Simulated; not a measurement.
TiPbO$_{3}$ in space group P4mm (No. 99; Ti on 1b, Pb on 1a, O on 2c, O on 1b), PBE in a plane-wave PAW code, all energies at zero smearing, with the estimated change up to a 700 eV cutoff added, with one set of potentials and settings (totals compare only within such a set). Cell of 5 atoms (1 Ti, 1 Pb, 3 O): -16115.004 eV.

```csv
element,reference phase,E (eV/atom)
Ti,"P6/mmm, 3 atoms in the cell",-2499.6763
Pb,"Fm-3m, 1 atoms in the cell",-11908.8363
O,"C2/m, 4 atoms in the cell, spin-polarised",-565.0042
```

Formation energy per atom, worked out: (-16115.004 − 1×(-2499.6763) − 1×(-11908.8363) − 3×(-565.0042))/5 = -2.296 eV/atom (-222 kJ per mol of atoms), at 0 K, without zero-point energy or fitted corrections.

Measured, for comparison: ΔH_f (eV/atom) -2.48 [room temperature; 298 K; as given in arXiv:1811.08952] against -2.30. The calculation is for a static lattice.

Its axis ratio c/a = 1.25 departs by over 6 % from that of the usual cell of this phase: another minimum, or an error of the functional. The PBE relaxation kept the symmetry of its start; its stability against distortions is not shown here. No spin polarisation was allowed. The references are the lowest solids computed at this level, not always the standard phases (solids in place of the gases). Spin–orbit coupling is left out wherever it is not named.

Potentials: the earlier of the program's two PAW sets.
